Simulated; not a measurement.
# BPH₂ (triplet): correlated methods under varied settings, part 2 of 2

Gaussian basis; the settings change from run to run.

### 6 BCCD(T) on UHF/cc-pVDZ

File in.yaml:

```yaml
crystal:
  periodic: [false, false, false]
  atoms:
    - {symbol: B, position_ang: [0.000000, 0.000000, 1.306995]}
    - {symbol: P, position_ang: [0.000000, 0.000000, -0.580784]}
    - {symbol: H, position_ang: [0.000000, 1.031797, 1.914372]}
    - {symbol: H, position_ang: [0.000000, -1.031797, 1.914372]}
basis:
  gaussian: {orbitals: cc-pVDZ}
magnetization: {spin_polarized: true, initial_magnetization: 2}
correlation: {method: bccd_t, electrons: outside_noble_gas}
scf: {lower_state_search: light}
```

Started as:

```console
dft run in.yaml --threads 1 --pin off --events-out ev --progress --plain --max-ram 2393MiB
```

Standard output:

```text
Functional definition: HF
  name "HF"
  cite "Fock, Z. Phys. 61, 126 (1930) doi:10.1007/BF01340294"
  parent pbe
  exchange = exact_x
  correlation = 0
409 factors; integrals over basis functions are off by at most 8.1e-4 eV
mean field evaluation 1: about -9972.9471 eV, gradient 8.5e0 eV
mean field evaluation 2: about -9972.9789 eV, gradient 8.6e0 eV
mean field evaluation 4: about -9973.9642 eV, gradient 9.7e-1 eV
mean field evaluation 8: about -9973.9906 eV, gradient 9.2e-4 eV
mean field evaluation 16: about -9973.9256 eV, gradient 9.8e-1 eV
mean field evaluation 32: about -9972.0929 eV, gradient 4.8e-2 eV
mean field evaluation 64: about -9972.0845 eV, gradient 2.6e-1 eV
mean field -9973.99063954 eV, -366.5373953894 hartree, gradient 2.4e-6 eV, S^2 2.017595; 2 other end points of the search recorded, 0 dependent functions left out
determinant -9973.99063954 eV, -366.5373953894 hartree, with singles and doubles -9979.27799482 eV, -366.7317021120 hartree
determinant -9972.09325130 eV, -366.4676676575 hartree, with singles and doubles -9977.68317105 eV, -366.6730934195 hartree
determinant -9970.83811080 eV, -366.4215420951 hartree, with singles and doubles -9976.26049055 eV, -366.6208108755 hartree
6 core orbitals not correlated: weight in the atoms' cores, before any rotation towards them, 1.000 or more for the frozen orbitals, at most 0.000 for the correlated occupied ones
reference -9973.99063954 eV, -366.5373953894 hartree; 6, 4 occupied and 30, 32 virtual orbitals, 409 factors
second order -4.29287887 eV of doubles, -0.00000000 eV of singles
cycle   1  -5.28194191 eV  change    5.4e-3 eV  update   5.2e-3
cycle   2  -5.28038237 eV  change    1.6e-3 eV  update   1.3e-3
cycle   3  -5.27992086 eV  change    4.6e-4 eV  update   7.9e-4
cycle   4  -5.27999198 eV  change   -7.1e-5 eV  update   3.6e-4
cycle   5  -5.28011146 eV  change   -1.2e-4 eV  update   1.4e-4
cycle   6  -5.28009393 eV  change    1.8e-5 eV  update   3.9e-5
cycle   7  -5.28009478 eV  change   -8.5e-7 eV  update   1.1e-5
perturbative correction -0.14102034 eV, -0.0051824019 hartree
Total energy: -9979.41175466 eV, -366.7366176954 hartree
```

Wall time 10 s (1 thread of Intel Xeon at 2.50GHz, shared host).

From the report: ⟨S²⟩ of the determinant 2.018 (pure triplet: 2.00); correlation -5.4211 eV; largest double amplitude 0.04.

### 7 MP2 on UHF/cc-pVDZ

in.yaml: that of step 6 with these lines changed.

```diff
@@ -10,3 +10,3 @@
 magnetization: {spin_polarized: true, initial_magnetization: 2}
-correlation: {method: bccd_t, electrons: outside_noble_gas}
-scf: {lower_state_search: light}
+correlation: {method: mp2, electrons: outside_noble_gas}
+scf: {lower_state_search: off}
```

Same command.

Standard output:

```text
Functional definition: HF
  name "HF"
  cite "Fock, Z. Phys. 61, 126 (1930) doi:10.1007/BF01340294"
  parent pbe
  exchange = exact_x
  correlation = 0
these checks for a lower state are left out or cut short: stability, starts, cluster_reference, orbital_swaps, neighbouring_geometries, increment
409 factors; integrals over basis functions are off by at most 8.1e-4 eV
mean field evaluation 1: about -9972.9471 eV, gradient 8.5e0 eV
mean field evaluation 2: about -9972.9789 eV, gradient 8.6e0 eV
mean field evaluation 4: about -9973.9642 eV, gradient 9.7e-1 eV
mean field evaluation 8: about -9973.9906 eV, gradient 9.2e-4 eV
mean field -9973.99063954 eV, -366.5373953894 hartree, gradient 2.4e-6 eV, S^2 2.017595; 0 other end points of the search recorded, 0 dependent functions left out
6 core orbitals not correlated: weight in the atoms' cores, before any rotation towards them, 1.000 or more for the frozen orbitals, at most 0.000 for the correlated occupied ones
reference -9973.99063954 eV, -366.5373953894 hartree; 6, 4 occupied and 30, 32 virtual orbitals, 409 factors
second order -4.29287887 eV of doubles, -0.00000000 eV of singles
Total energy: -9978.28351841 eV, -366.6951557780 hartree
Checks for a lower state left out: stability, starts, cluster_reference, orbital_swaps, neighbouring_geometries, increment
```

Run time: 1.3 s. Hardware: 1 thread of Intel Xeon at 2.50GHz, shared host.

From the report: ⟨S²⟩ of the determinant 2.018 (pure triplet: 2.00).

### 8 CCSDT on ROHF/6-31G

File in.yaml:

```yaml
crystal:
  periodic: [false, false, false]
  atoms:
    - {symbol: B, position_ang: [0.000000, 0.000000, 1.306995]}
    - {symbol: P, position_ang: [0.000000, 0.000000, -0.580784]}
    - {symbol: H, position_ang: [0.000000, 1.031797, 1.914372]}
    - {symbol: H, position_ang: [0.000000, -1.031797, 1.914372]}
basis:
  gaussian: {orbitals: 6-31G}
magnetization: {spin_polarized: false, initial_magnetization: 2}
hamiltonian: {pseudopotentials: {relativity: none}}
correlation: {method: ccsdt, electrons: valence, diis_vectors: 4}
accuracy: high
```

Launched as before.

Standard output:

```text
Functional definition: HF
  name "HF"
  cite "Fock, Z. Phys. 61, 126 (1930) doi:10.1007/BF01340294"
  parent pbe
  exchange = exact_x
  correlation = 0
588 factors; integrals over basis functions are off by at most 3.1e-9 eV
mean field evaluation 1: about -9971.7564 eV, gradient 9.4e0 eV
mean field evaluation 2: about -9971.7549 eV, gradient 9.4e0 eV
mean field evaluation 4: about -9972.5387 eV, gradient 5.0e-1 eV
mean field evaluation 8: about -9972.5420 eV, gradient 6.8e-4 eV
mean field evaluation 16: about -9972.5428 eV, gradient 1.6e-1 eV
mean field evaluation 32: about -9963.5809 eV, gradient 2.6e-4 eV
mean field evaluation 64: about -9970.6491 eV, gradient 1.8e0 eV
mean field -9972.54198104 eV, -366.4841581717 hartree, gradient 3.8e-8 eV, S^2 2.000000; 2 other end points of the search recorded, 0 dependent functions left out
determinant -9972.54198104 eV, -366.4841581717 hartree, with singles and doubles -9975.32105292 eV, -366.5862871794 hartree
determinant -9970.69506830 eV, -366.4162853802 hartree, with singles and doubles -9973.90423882 eV, -366.5342202215 hartree
determinant -9969.52878681 eV, -366.3734253258 hartree, with singles and doubles -9972.36931580 eV, -366.4778128409 hartree
6 core orbitals not correlated: weight in the atoms' cores, before any rotation towards them, 1.000 or more for the frozen orbitals, at most 0.000 for the correlated occupied ones
reference -9972.54198104 eV, -366.4841581717 hartree; 6, 4 occupied and 14, 16 virtual orbitals, 588 factors
second order -2.12753434 eV of doubles, -0.04495462 eV of singles
cycle   1  -2.58393841 eV  change   -4.1e-1 eV  update   6.2e-2
cycle   2  -2.80641526 eV  change   -2.2e-1 eV  update   2.6e-2
cycle   3  -2.84732015 eV  change   -4.1e-2 eV  update   1.2e-2
cycle   4  -2.85306052 eV  change   -5.7e-3 eV  update   6.4e-3
cycle   5  -2.85143902 eV  change    1.6e-3 eV  update   2.1e-3
cycle   6  -2.85100293 eV  change    4.4e-4 eV  update   9.0e-4
cycle   7  -2.85087563 eV  change    1.3e-4 eV  update   4.5e-4
cycle   8  -2.85106834 eV  change   -1.9e-4 eV  update   2.2e-4
cycle   9  -2.85126981 eV  change   -2.0e-4 eV  update   9.6e-5
cycle  10  -2.85132270 eV  change   -5.3e-5 eV  update   4.1e-5
cycle  11  -2.85135512 eV  change   -3.2e-5 eV  update   2.1e-5
cycle  12  -2.85135538 eV  change   -2.7e-7 eV  update   9.4e-6
cycle  13  -2.85135471 eV  change    6.7e-7 eV  update   4.0e-6
cycle  14  -2.85135424 eV  change    4.7e-7 eV  update   2.0e-6
cycle  15  -2.85135357 eV  change    6.8e-7 eV  update   1.1e-6
cycle  16  -2.85135338 eV  change    1.8e-7 eV  update   5.4e-7
cycle  17  -2.85135326 eV  change    1.2e-7 eV  update   2.7e-7
cycle  18  -2.85135334 eV  change   -8.0e-8 eV  update   1.4e-7
cycle  19  -2.85135339 eV  change   -4.4e-8 eV  update   7.1e-8
cycle  20  -2.85135343 eV  change   -4.1e-8 eV  update   3.1e-8
cycle  21  -2.85135345 eV  change   -2.5e-8 eV  update   1.9e-8
cycle  22  -2.85135346 eV  change   -5.9e-9 eV  update   1.7e-8
cycle  23  -2.85135347 eV  change   -7.1e-9 eV  update   7.2e-9
cycle  24  -2.85135347 eV  change   -2.4e-9 eV  update   3.5e-9
cycle  25  -2.85135347 eV  change  -2.7e-10 eV  update   1.5e-9
cycle  26  -2.85135347 eV  change   4.5e-11 eV  update  6.8e-10
Total energy: -9975.39333451 eV, -366.5889434789 hartree
```

It took 14 s on 1 thread of Intel Xeon at 2.50GHz, shared host.

From the report: correlation -2.8514 eV; T1 0.021; largest double amplitude 0.05.

### 9 CISDTQ/STO-3G

in.yaml: that of step 8 with these lines changed.

```diff
@@ -8,6 +8,5 @@
 basis:
-  gaussian: {orbitals: 6-31G}
+  gaussian: {orbitals: STO-3G}
 magnetization: {spin_polarized: false, initial_magnetization: 2}
-hamiltonian: {pseudopotentials: {relativity: none}}
-correlation: {method: ccsdt, electrons: valence, diis_vectors: 4}
-accuracy: high
+correlation: {active_space: {ras: {orbitals: [4, 2, 4], electrons: 10, max_holes: 4, max_particles: 4}, fixed_orbitals: true}}
+output: {forces: true}
```

Same command.

Standard output:

```text
Functional definition: HF
  name "HF"
  cite "Fock, Z. Phys. 61, 126 (1930) doi:10.1007/BF01340294"
  parent pbe
  exchange = exact_x
  correlation = 0
184 factors; integrals over basis functions are off by at most 3.2e-5 eV
mean field evaluation 1: about -9860.3905 eV, gradient 1.1e1 eV
mean field evaluation 2: about -9860.4029 eV, gradient 1.1e1 eV
mean field evaluation 4: about -9861.0983 eV, gradient 1.1e0 eV
mean field evaluation 8: about -9861.1053 eV, gradient 2.5e-5 eV
mean field -9861.10532378 eV, -362.3889365517 hartree, gradient 5.7e-7 eV, S^2 2.000000; 0 other end points of the search recorded, 0 dependent functions left out
reference -9861.10532378 eV, -362.3889365517 hartree; 12, 10 occupied and 4, 6 virtual orbitals, 184 factors
state -9862.99378023 eV, -362.4583360461 hartree
the calculation of the forces begins
Total energy: -9862.99378023 eV, -362.4583360461 hartree
Atom 0 at     0.000000     0.000000     1.306995 Å, force     0.000000    -0.000000    -0.228733 eV/Å
Atom 1 at     0.000000     0.000000    -0.580784 Å, force     0.000000     0.000000     0.282255 eV/Å
Atom 2 at     0.000000     1.031797     1.914372 Å, force    -0.000000    -0.370833    -0.026761 eV/Å
Atom 3 at     0.000000    -1.031797     1.914372 Å, force    -0.000000     0.370833    -0.026761 eV/Å
Dipole moment:    -0.000000    -0.000000    -0.134091 e Å
```

Wall time 3.9 s (1 thread of Intel Xeon at 2.50GHz, shared host).

From the report: 8,698 determinants.

### 10 All runs side by side

Where basis and cores are those of an earlier UCCSDT(Q)/cc-pVDZ run (-9979.4455 eV), and the state is the same kind, the miss against it is given.

```
                                                                 level         correlated  functions  energy (eV)  from UCCSDT(Q) (meV)    time
NEVPT4(SD)(6,4)/STO-3G (mean of several states, beside a point charge)  outside noble gas         16   -9861.0528                         2.1 s
                                                             HF/STO-3G                            16   -9861.1053                        0.65 s
                                                CCSD(T) on UHF/cc-pVDZ            valence         42   -9979.4112                  34.3   9.6 s
                                               CCSD on ROHF/def2-mTZVP  outside noble gas         47   -9978.8673                         8.5 s
                                                BCCD(T) on UHF/cc-pVDZ  outside noble gas         42   -9979.4118                  33.8    10 s
                                                    MP2 on UHF/cc-pVDZ  outside noble gas         42   -9978.2835                1162.0   1.3 s
                                                   CCSDT on ROHF/6-31G            valence         26   -9975.3933                          14 s
                                                         CISDTQ/STO-3G  outside noble gas         16   -9862.9938                         3.9 s
```

### 11 Summary of results

The summary covers parts 1 to 2.

| quantity | value |
| --- | --- |
| runs | 8 |
| quickest | HF/STO-3G, 0.65 s |
| slowest | CCSDT on ROHF/6-31G, 14 s |

**Reading.** Total energies in different bases, with other cores or another treatment of relativity can't be set against each other. CCSDT on ROHF/6-31G took 21 times as long as HF/STO-3G; the jobs differ in more than the method. Among the correlated runs with a miss given, it spans +34 to +1162 meV.
